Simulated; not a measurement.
# AlH₄+ (singlet): PBE0, B3LYP, r2SCANh over a scan of the distance Al1–H5, cc-pVDZ

Aim: run AlH₄+ (singlet) with these functionals over a scan of the distance Al1–H5, and hold them against the top wave-function level at the same points.

Program: an electronic-structure code, Gaussian basis. Level of theory: cc-pVDZ, all electrons in the functionals. These are calculated values, not measurements.

The runs, in order: PBE0, B3LYP, r2SCANh, at 1.216 Å; 1.422 Å; 1.552 Å; 1.749 Å; 1.882 Å; 2.132 Å; 2.478 Å; 2.819 Å; 3.476 Å; 4.181 Å; 5.249 Å.

47 further runs of the same task are left out: 33 for a known fault of the program, 9 that didn't finish, 5 set aside as unsound or not needed.

### Step 1. What is computed

The geometry derives from a PBE0/def2-TZVP stationary point (not a proven minimum). One bond is set to the value named and the two fragments are kept rigid.

5 atoms, charge 1, spin multiplicity 1.

Atoms are counted from 1 here; the program's logs count them from 0.

Bond lengths: Al1–H4 1.552 Å, Al1–H5 1.552 Å, H2–H3 0.770 Å. Angles: H4–Al1–H5 164.0°.

No dispersion term is added. B3LYP takes the VWN-RPA correlation.

The geometry shown and the zero of energy belong to the point 1.552 Å. The yardstick, FCI, and other wave-function levels (R restricted, U unrestricted, valence and pair active spaces) come from earlier runs.

### Step 2. PBE0, 1.216 Å

File in.yaml:

```yaml
crystal:
  periodic: [false, false, false]
  atoms:
    - {symbol: Al, position_ang: [0.000000, -0.010816, -0.120140]}
    - {symbol: H, position_ang: [0.000000, -0.395609, 1.920910]}
    - {symbol: H, position_ang: [0.000000, 0.373977, 1.920910]}
    - {symbol: H, position_ang: [-0.000002, 1.526119, -0.336291]}
    - {symbol: H, position_ang: [0.000001, -1.214965, -0.289490]}
basis:
  gaussian: {orbitals: cc-pVDZ}
total_charge: 1
hamiltonian: {xc: {name: PBE0}}
output: {forces: true, orbitals: {seedname: orbitals}}
```

Launch:

```console
$ dft run in.yaml --threads 1 --pin off --events-out ev --progress --plain --max-ram 2393MiB
```

Log, shortened:

```text
Functional definition: PBE0
  name "PBE0"
  cite "Adamo & Barone, J. Chem. Phys. 110, 6158 (1999) doi:10.1063/1.478522"
  cite "Perdew, Burke & Ernzerhof, Phys. Rev. Lett. 77, 3865 (1996) doi:10.1103/PhysRevLett.77.3865"
  parent pbe
[...]
350 factors; integrals over basis functions are off by at most 1.6e-3 eV
[...]
mean field -6647.76547510 eV, -244.3008751927 hartree, gradient 6.1e-5 eV, S^2 0.000000; 0 other end points of the search recorded, 0 dependent functions left out
[...]
reference -6647.76550279 eV, -244.3008762103 hartree; 8, 8 occupied and 30, 30 virtual orbitals, 350 factors
Total energy: -6647.76550279 eV, -244.3008762103 hartree
Atom 0 at     0.000000    -0.010816    -0.120140 Å, force    -0.000010    10.275274     1.382814 eV/Å
Atom 1 at     0.000000    -0.395609     1.920910 Å, force     0.000000    -0.380333     0.063862 eV/Å
Atom 2 at     0.000000     0.373977     1.920910 Å, force    -0.000000     0.378163     0.018928 eV/Å
Atom 3 at    -0.000002     1.526119    -0.336291 Å, force    -0.000000     0.142990    -0.006889 eV/Å
Atom 4 at     0.000001    -1.214965    -0.289490 Å, force     0.000010   -10.416093    -1.458716 eV/Å
Dipole moment:     0.000000    -0.029498     0.212621 e Å
```

Run time: 0.51 s. Hardware: 1 thread of Arm Neoverse V2, shared host.

### Step 3. PBE0, 1.422 Å

File in.yaml:

```yaml
crystal:
  periodic: [false, false, false]
  atoms:
    - {symbol: Al, position_ang: [0.000000, -0.004186, -0.119208]}
    - {symbol: H, position_ang: [0.000000, -0.388979, 1.921842]}
    - {symbol: H, position_ang: [0.000000, 0.380607, 1.921842]}
    - {symbol: H, position_ang: [-0.000002, 1.532749, -0.335359]}
    - {symbol: H, position_ang: [0.000002, -1.412328, -0.317247]}
basis:
  gaussian: {orbitals: cc-pVDZ}
total_charge: 1
hamiltonian: {xc: {name: PBE0}}
output: {forces: true, orbitals: {seedname: orbitals}}
```

Launched as before.

Log, shortened:

```text
Functional definition: PBE0
  name "PBE0"
  cite "Adamo & Barone, J. Chem. Phys. 110, 6158 (1999) doi:10.1063/1.478522"
  cite "Perdew, Burke & Ernzerhof, Phys. Rev. Lett. 77, 3865 (1996) doi:10.1103/PhysRevLett.77.3865"
  parent pbe
[...]
350 factors; integrals over basis functions are off by at most 1.6e-3 eV
[...]
Atom 1 at     0.000000    -0.388979     1.921842 Å, force     0.000000    -0.392281     0.050838 eV/Å
Atom 2 at     0.000000     0.380607     1.921842 Å, force    -0.000000     0.391122     0.033121 eV/Å
Atom 3 at    -0.000002     1.532749    -0.335359 Å, force    -0.000000     0.138636    -0.012007 eV/Å
Atom 4 at     0.000002    -1.412328    -0.317247 Å, force     0.000003    -2.694531    -0.373941 eV/Å
Dipole moment:     0.000000    -0.010502     0.215332 e Å
```

It took 0.51 s on 1 thread of Arm Neoverse V2, shared host.

### Step 4. PBE0, 1.552 Å

File in.yaml:

```yaml
crystal:
  periodic: [false, false, false]
  atoms:
    - {symbol: Al, position_ang: [0.000000, 0.000000, -0.118619]}
    - {symbol: H, position_ang: [0.000000, -0.384792, 1.922431]}
    - {symbol: H, position_ang: [0.000000, 0.384794, 1.922430]}
    - {symbol: H, position_ang: [0.000000, 1.536935, -0.334772]}
    - {symbol: H, position_ang: [0.000000, -1.536935, -0.334770]}
basis:
  gaussian: {orbitals: cc-pVDZ}
total_charge: 1
hamiltonian: {xc: {name: PBE0}}
output: {orbitals: {seedname: orbitals}}
```

Launched as before.

Log, shortened:

```text
Functional definition: PBE0
  name "PBE0"
  cite "Adamo & Barone, J. Chem. Phys. 110, 6158 (1999) doi:10.1063/1.478522"
  cite "Perdew, Burke & Ernzerhof, Phys. Rev. Lett. 77, 3865 (1996) doi:10.1103/PhysRevLett.77.3865"
  parent pbe
[...]
350 factors; integrals over basis functions are off by at most 1.6e-3 eV
[...]
mean field -6649.19647685 eV, -244.3534635371 hartree, gradient 3.3e-5 eV, S^2 0.000000; 0 other end points of the search recorded, 0 dependent functions left out
reference -6649.19650450 eV, -244.3534645531 hartree; 8, 8 occupied and 30, 30 virtual orbitals, 350 factors
Total energy: -6649.19650450 eV, -244.3534645531 hartree
```

Wall time 0.45 s (1 thread of Arm Neoverse V2, shared host).

The fields below are evaluated on a grid from the run's orbitals.

Frontier orbitals at PBE0/cc-pVDZ, with the share of their density that lies nearest to each atom:

| orbital | energy (eV) | lies on |
| --- | --- | --- |
| HOMO | -15.74 | H4, H5 about 42 % each; Al1 12 % |
| LUMO | -7.93 | Al1 61 %; H4, H5 about 14 % each |

ELF in a plane through or near 5 of the atoms.

Ten even steps from '0' (0.00) to '9' (1.00):
```
0000000000000000000000000000
0000000000000000000000000000
0000000000110000000000000000
0000001378987420000000000000
0000027999999983000000000000
0000169999999993000000000000
0000289999999982003553000000
0000279999988862279999610000
0000136761111113799999950000
0000002203777104999999970000
0000002203777104999999970000
0000136761111113799999950000
0000279999988862279999610000
0000289999999982003563000000
0000169999999993000000000000
0000027999999983000000000000
0000001368987420000000000000
0000000000110000000000000000
0000000000000000000000000000
0000000000000000000000000000
```
The map spans 7.8 Å across and 8.3 Å up, centred on the molecule. Atoms in the plane (x, y in Å): Al1 (-0.7, 0.0), H2 (1.3, -0.4), H3 (1.3, 0.4), H4 (-0.9, 1.5), H5 (-0.9, -1.5).

On the surface of density 0.002 e/bohr³ the electrostatic potential runs from 4.90 to 10.41 V.

### Step 5. PBE0, 1.749 Å

File in.yaml:

```yaml
crystal:
  periodic: [false, false, false]
  atoms:
    - {symbol: Al, position_ang: [0.000000, 0.006338, -0.117728]}
    - {symbol: H, position_ang: [0.000000, -0.378455, 1.923322]}
    - {symbol: H, position_ang: [0.000000, 0.391131, 1.923322]}
    - {symbol: H, position_ang: [-0.000002, 1.543273, -0.333879]}
    - {symbol: H, position_ang: [0.000002, -1.725617, -0.361307]}
basis:
  gaussian: {orbitals: cc-pVDZ}
total_charge: 1
hamiltonian: {xc: {name: PBE0}}
output: {forces: true, orbitals: {seedname: orbitals}}
```

Same command.

Log, shortened:

```text
Functional definition: PBE0
  name "PBE0"
  cite "Adamo & Barone, J. Chem. Phys. 110, 6158 (1999) doi:10.1063/1.478522"
  cite "Perdew, Burke & Ernzerhof, Phys. Rev. Lett. 77, 3865 (1996) doi:10.1103/PhysRevLett.77.3865"
  parent pbe
[...]
350 factors; integrals over basis functions are off by at most 1.6e-3 eV
[...]
Atom 1 at     0.000000    -0.378455     1.923322 Å, force     0.000000    -0.415517     0.032014 eV/Å
Atom 2 at     0.000000     0.391131     1.923322 Å, force    -0.000000     0.417454     0.058022 eV/Å
Atom 3 at    -0.000002     1.543273    -0.333879 Å, force    -0.000000     0.165284    -0.019248 eV/Å
Atom 4 at     0.000002    -1.725617    -0.361307 Å, force    -0.000002     1.960595     0.282778 eV/Å
Dipole moment:    -0.000000     0.012889     0.219443 e Å
```

It took 0.51 s on 1 thread of Arm Neoverse V2, shared host.

From 1.552 Å: +0.207 eV.

### Step 6. PBE0, 1.882 Å

File in.yaml:

```yaml
crystal:
  periodic: [false, false, false]
  atoms:
    - {symbol: Al, position_ang: [0.000000, 0.010619, -0.117126]}
    - {symbol: H, position_ang: [0.000000, -0.374174, 1.923924]}
    - {symbol: H, position_ang: [0.000000, 0.395412, 1.923924]}
    - {symbol: H, position_ang: [-0.000002, 1.547554, -0.333277]}
    - {symbol: H, position_ang: [0.000002, -1.853041, -0.379228]}
basis:
  gaussian: {orbitals: cc-pVDZ}
total_charge: 1
hamiltonian: {xc: {name: PBE0}}
output: {forces: true, orbitals: {seedname: orbitals}}
```

Same command.

Log, shortened:

```text
Functional definition: PBE0
  name "PBE0"
  cite "Adamo & Barone, J. Chem. Phys. 110, 6158 (1999) doi:10.1063/1.478522"
  cite "Perdew, Burke & Ernzerhof, Phys. Rev. Lett. 77, 3865 (1996) doi:10.1103/PhysRevLett.77.3865"
  parent pbe
[...]
350 factors; integrals over basis functions are off by at most 1.6e-3 eV
[...]
Atom 1 at     0.000000    -0.374174     1.923924 Å, force     0.000000    -0.424826     0.026037 eV/Å
Atom 2 at     0.000000     0.395412     1.923924 Å, force    -0.000000     0.428475     0.068836 eV/Å
Atom 3 at    -0.000002     1.547554    -0.333277 Å, force    -0.000000     0.184123    -0.021951 eV/Å
Atom 4 at     0.000002    -1.853041    -0.379228 Å, force    -0.000003     2.656422     0.381689 eV/Å
Dipole moment:    -0.000000     0.017959     0.220654 e Å
```

Wall time 0.51 s (1 thread of Arm Neoverse V2, shared host).

From 1.552 Å: +0.523 eV.

Orbitals, density, ELF and potential are computed afterwards from the orbital file.

Frontier orbitals at PBE0/cc-pVDZ, with the share of their density that lies nearest to each atom:

| orbital | energy (eV) | lies on |
| --- | --- | --- |
| HOMO | -15.03 | H5 59 %; H4 21 %; Al1 17 % |
| LUMO | -7.95 | Al1 65 %; H4 14 %; H5 10 % |

ELF in a plane through or near 5 of the atoms.

Ten even steps from ' ' (0.00) to '@' (1.00):
```
                                                        
                                                        
                            ......                      
                        ::++%%@@%%##==..                
                      --##@@@@@@@@@@@@**                
                ..  ..++%%@@@@@@@@@@@@@@--              
          ..==****==::..::==@@@@@@@@@@@@==              
        ..##@@@@@@%%--..====::%%@@@@@@%%..              
      ..++@@@@@@@@@@--++**##::--##++::..                
      --%%@@@@@@@@@@%%::++##  ..::..                    
      ==@@@@@@@@@@@@@@++..  --**%%@@%%##::              
      --%%@@@@@@@@@@@@**----@@@@@@@@@@@@##..            
      ..++@@@@@@@@@@%%....++@@@@@@@@@@@@%%::            
          ++%%@@@@**--  ..##@@@@@@@@@@@@++              
            ..::::      ..**@@@@@@@@@@%%                
                            ==****==..                  
                                                        
                                                        
                                                        
                                                        
```
The map spans 9.3 Å across and 8.6 Å up, centred on the molecule. Atoms in the plane (x, y in Å): Al1 (-0.4, 0.6), H2 (0.5, -1.3), H3 (1.1, -0.8), H4 (0.8, 1.7), H5 (-2.0, -0.3).

On the surface of density 0.002 e/bohr³ the electrostatic potential runs from 4.85 to 10.19 V.

### Step 7. PBE0, 2.132 Å

File in.yaml:

```yaml
crystal:
  periodic: [false, false, false]
  atoms:
    - {symbol: Al, position_ang: [0.000000, 0.018665, -0.115994]}
    - {symbol: H, position_ang: [0.000000, -0.366128, 1.925056]}
    - {symbol: H, position_ang: [-0.000001, 0.403458, 1.925056]}
    - {symbol: H, position_ang: [-0.000002, 1.555600, -0.332145]}
    - {symbol: H, position_ang: [0.000003, -2.092559, -0.412913]}
basis:
  gaussian: {orbitals: cc-pVDZ}
total_charge: 1
magnetization: {spin_polarized: true, initial_magnetization: 0}
hamiltonian: {xc: {name: PBE0}}
output: {orbitals: {seedname: orbitals}}
```

Launched as before.

Log, shortened:

```text
Functional definition: PBE0
  name "PBE0"
  cite "Adamo & Barone, J. Chem. Phys. 110, 6158 (1999) doi:10.1063/1.478522"
  cite "Perdew, Burke & Ernzerhof, Phys. Rev. Lett. 77, 3865 (1996) doi:10.1103/PhysRevLett.77.3865"
  parent pbe
[...]
350 factors; integrals over basis functions are off by at most 1.6e-3 eV
[...]
mean field -6647.92914700 eV, -244.3068900240 hartree, gradient 2.4e-5 eV, S^2 0.000000; 1 other end points of the search recorded, 0 dependent functions left out
reference -6647.92917487 eV, -244.3068910484 hartree; 8, 8 occupied and 30, 30 virtual orbitals, 350 factors
Total energy: -6647.92917487 eV, -244.3068910484 hartree
```

It took 0.75 s on 1 thread of Arm Neoverse V2, shared host.

From the report: ⟨S²⟩ of the determinant 0.000 (pure singlet: 0.00).

From 1.552 Å: +1.267 eV.

### Step 8. PBE0, 2.478 Å

File in.yaml:

```yaml
crystal:
  periodic: [false, false, false]
  atoms:
    - {symbol: Al, position_ang: [0.000000, 0.029800, -0.114428]}
    - {symbol: H, position_ang: [0.000000, -0.354993, 1.926622]}
    - {symbol: H, position_ang: [-0.000001, 0.414593, 1.926622]}
    - {symbol: H, position_ang: [-0.000002, 1.566735, -0.330579]}
    - {symbol: H, position_ang: [0.000003, -2.424051, -0.459534]}
basis:
  gaussian: {orbitals: cc-pVDZ}
total_charge: 1
magnetization: {spin_polarized: true, initial_magnetization: 0}
hamiltonian: {xc: {name: PBE0}}
output: {orbitals: {seedname: orbitals}}
```

The command is unchanged.

Log, shortened:

```text
Functional definition: PBE0
  name "PBE0"
  cite "Adamo & Barone, J. Chem. Phys. 110, 6158 (1999) doi:10.1063/1.478522"
  cite "Perdew, Burke & Ernzerhof, Phys. Rev. Lett. 77, 3865 (1996) doi:10.1103/PhysRevLett.77.3865"
  parent pbe
[...]
350 factors; integrals over basis functions are off by at most 1.6e-3 eV
[...]
mean field -6646.87669499 eV, -244.2682131260 hartree, gradient 1.1e-5 eV, S^2 0.122616; 3 other end points of the search recorded, 0 dependent functions left out
reference -6646.87672342 eV, -244.2682141707 hartree; 8, 8 occupied and 30, 30 virtual orbitals, 350 factors
Total energy: -6646.87672342 eV, -244.2682141707 hartree
```

Run time: 1.4 s. Hardware: 1 thread of Arm Neoverse V2, shared host.

From the report: ⟨S²⟩ of the determinant 0.123 (pure singlet: 0.00).

From 1.552 Å: +2.320 eV.

### Step 9. PBE0, 2.819 Å

File in.yaml:

```yaml
crystal:
  periodic: [false, false, false]
  atoms:
    - {symbol: Al, position_ang: [0.000000, 0.040775, -0.112885]}
    - {symbol: H, position_ang: [0.000000, -0.344018, 1.928165]}
    - {symbol: H, position_ang: [-0.000001, 0.425568, 1.928165]}
    - {symbol: H, position_ang: [-0.000002, 1.577710, -0.329036]}
    - {symbol: H, position_ang: [0.000003, -2.750754, -0.505481]}
basis:
  gaussian: {orbitals: cc-pVDZ}
total_charge: 1
magnetization: {spin_polarized: true, initial_magnetization: 0}
hamiltonian: {xc: {name: PBE0}}
output: {orbitals: {seedname: orbitals}}
```

Same command.

Log, shortened:

```text
Functional definition: PBE0
  name "PBE0"
  cite "Adamo & Barone, J. Chem. Phys. 110, 6158 (1999) doi:10.1063/1.478522"
  cite "Perdew, Burke & Ernzerhof, Phys. Rev. Lett. 77, 3865 (1996) doi:10.1103/PhysRevLett.77.3865"
  parent pbe
[...]
350 factors; integrals over basis functions are off by at most 1.6e-3 eV
[...]
mean field -6646.28085846 eV, -244.2463165373 hartree, gradient 5.9e-5 eV, S^2 0.644009; 3 other end points of the search recorded, 0 dependent functions left out
reference -6646.28088794 eV, -244.2463176207 hartree; 8, 8 occupied and 30, 30 virtual orbitals, 350 factors
Total energy: -6646.28088794 eV, -244.2463176207 hartree
```

Wall time 1.8 s (1 thread of Arm Neoverse V2, shared host).

From the report: ⟨S²⟩ of the determinant 0.644 (pure singlet: 0.00). The determinant is far from a pure spin state, so its energy mixes those of several spin states (harmless only where they are near-degenerate, as at dissociation).

From 1.552 Å: +2.916 eV.

### Step 10. PBE0, 3.476 Å

File in.yaml:

```yaml
crystal:
  periodic: [false, false, false]
  atoms:
    - {symbol: Al, position_ang: [0.000000, 0.061919, -0.109911]}
    - {symbol: H, position_ang: [0.000000, -0.322874, 1.931139]}
    - {symbol: H, position_ang: [-0.000001, 0.446712, 1.931139]}
    - {symbol: H, position_ang: [-0.000002, 1.598854, -0.326062]}
    - {symbol: H, position_ang: [0.000004, -3.380206, -0.594006]}
basis:
  gaussian: {orbitals: cc-pVDZ}
total_charge: 1
magnetization: {spin_polarized: true, initial_magnetization: 0}
hamiltonian: {xc: {name: PBE0}}
output: {forces: true, orbitals: {seedname: orbitals}}
```

Launched as before.

Log:

```text
Functional definition: PBE0
  name "PBE0"
  cite "Adamo & Barone, J. Chem. Phys. 110, 6158 (1999) doi:10.1063/1.478522"
  cite "Perdew, Burke & Ernzerhof, Phys. Rev. Lett. 77, 3865 (1996) doi:10.1103/PhysRevLett.77.3865"
  parent pbe
  parameter a = 0.25
  parameter kappa = 0.804
  parameter beta = 0.06672455060314922
  exchange = (1 - a)*pbe_x(kappa = kappa, mu = beta*pi^2/3) + a*exact_x
  correlation = pbe_c(beta = beta)
350 factors; integrals over basis functions are off by at most 1.6e-3 eV
mean field evaluation 1: about -6641.1242 eV, gradient 1.2e1 eV
mean field evaluation 2: about -6633.0875 eV, gradient 2.2e1 eV
mean field evaluation 4: about -6644.6930 eV, gradient 2.8e0 eV
mean field evaluation 8: about -6644.8170 eV, gradient 2.1e-1 eV
mean field evaluation 16: about -6645.0670 eV, gradient 1.6e0 eV
mean field evaluation 32: about -6645.9243 eV, gradient 2.5e-3 eV
mean field -6645.92425361 eV, -244.2332115509 hartree, gradient 1.7e-5 eV, S^2 0.926276; 3 other end points of the search recorded, 0 dependent functions left out
the calculation of the forces begins
reference -6645.92428511 eV, -244.2332127085 hartree; 8, 8 occupied and 30, 30 virtual orbitals, 350 factors
Total energy: -6645.92428511 eV, -244.2332127085 hartree
Atom 0 at     0.000000     0.061919    -0.109911 Å, force     0.000001    -0.948118    -0.364623 eV/Å
Atom 1 at     0.000000    -0.322874     1.931139 Å, force     0.000000    -0.365178     0.087386 eV/Å
Atom 2 at    -0.000001     0.446712     1.931139 Å, force    -0.000001     0.455828     0.253905 eV/Å
Atom 3 at    -0.000002     1.598854    -0.326062 Å, force    -0.000001     0.629155    -0.009090 eV/Å
Atom 4 at     0.000004    -3.380206    -0.594006 Å, force    -0.000000     0.228314     0.032422 eV/Å
Dipole moment:     0.000000    -0.058114     0.214761 e Å
```

Wall time 1.9 s (1 thread of Arm Neoverse V2, shared host).

From the report: ⟨S²⟩ of the determinant 0.926 (pure singlet: 0.00). The determinant is far from a pure spin state, so its energy mixes those of several spin states (harmless only where they are near-degenerate, as at dissociation).

From 1.552 Å: +3.272 eV.

(Part 1 of 3 ends here.)
